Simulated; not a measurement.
Work function of relaxed, unreconstructed slabs of bcc W (eV), each level at its own lattice constant:

| face | atoms in the slab | LDA | PBE | PBEsol |
|---|---|---|---|---|
| (100) | 8 | 4.41 | 4.10 | 4.21 |
| (110) | 6 | 5.07 | 4.80 | 4.90 |
| (111) | 18 | ? | 4.16 | 4.24 |

### Question
Estimate the withheld value from the difference of LDA and PBE on the other faces.

### Answer
Differences: (100) 0.31, (110) 0.27; mean 0.29. For the (111) face: 4.16 + (0.29) = 4.45 eV. The run gives 4.43 eV.

Measured: (100) 4.65 eV (measured, temperature not stated; as tabulated in Tran et al. (2019), arXiv:1902.07811); (110) 5.25 eV (measured, temperature not stated; as tabulated in Tran et al. (2019), arXiv:1902.07811); (111) 4.47 eV (measured, temperature not stated; as tabulated in Tran et al. (2019), arXiv:1902.07811).

Levels without +SOC have no spin–orbit coupling.

The program's density-functional and Hartree–Fock values are scalar-relativistic unless marked +SOC, with PAW data made under PBE.

The program is a code for electronic structure.
